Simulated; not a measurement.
YN (rock salt): measured values beside static-lattice DFT from the program (plane waves, PAW), each functional on its own relaxed cell.

Basis and source of the measured values:
- a, V: temperature not stated; as given in G. Soto, M.G. Moreno-Armenta, A. Reyes-Serrato, Computational Materials Science (2007), arXiv:cond-mat/0703568
- ΔH_f: room temperature; 298 K; as given in Rico Friedrich, Stefano Curtarolo, The Journal of Chemical Physics (2024), arXiv:2310.18187

| quantity | measured | HSE06 | LDA | PBE | r²SCAN |
|---|---|---|---|---|---|
| a (Å) | [?] | 4.882 | 4.820 | 4.906 | 4.896 |
| V (Å³/atom) | [?] | 14.54 | 14.00 | 14.76 | 14.67 |
| ΔH_f (eV/atom) | [?] | – | -2.02 | -1.69 | -1.97 |

### Question
Fill in the missing entries.

### Answer

- a (Å), measured: 4.877
- V (Å³/atom), measured: 14.50
- ΔH_f (eV/atom), measured: -1.55

Where the basis is not the static lattice, differences also hold thermal and zero-point effects, which the calculations leave out.

All cells were relaxed under the symmetry of their starts (and spin orders); stability against distortions was not tested throughout. Rows with no word on spin ran without spin polarisation. Scalar-relativistic: spin–orbit coupling is off unless named, which matters more the heavier the elements.

Potentials: the earlier of the program's two PAW sets. The files were generated under PBE; for other functionals the program regenerates the frozen cores, and for LDA and PBEsol the local potential too.

The program is a plane-wave DFT code.

Formation energies count from the lowest solids of the elements computed at the same level, not from gases.
